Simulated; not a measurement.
SiRu in space group P2_13 (No. 198; Si on 4a, Ru on 4a), plane-wave PAW PBE, all energies at zero smearing, with the estimated change up to a 700 eV cutoff added, with one set of potentials and settings (totals compare only within such a set). Cell of 8 atoms (4 Si, 4 Ru): -26063.253 eV.

| element | reference phase | E (eV/atom) |
|---|---|---|
| Si | Fd-3m, 2 atoms in the cell | -635.8114 |
| Ru | P6_3/mmc, 2 atoms in the cell | -5878.7331 |

Formation energy per atom, worked out: (-26063.253 − 4×(-635.8114) − 4×(-5878.7331))/8 = -0.634 eV/atom (-61 kJ per mol of atoms), at 0 K, without zero-point energy or fitted corrections.

Measured, for comparison: ΔH_f (eV/atom) -0.60 [room temperature; 298 K; as given in Amanda Wang, Ryan Kingsbury, Matthew McDermott et al., Scientific Reports (2021), doi:10.1038/s41598-021-94550-5] against -0.63. The calculation is for a static lattice.

The cell was relaxed with PBE under the symmetry of its start. The run is not spin-polarised. The references are the lowest solids computed at this level, not always the standard phases.

Potentials: the earlier of the program's two PAW sets.
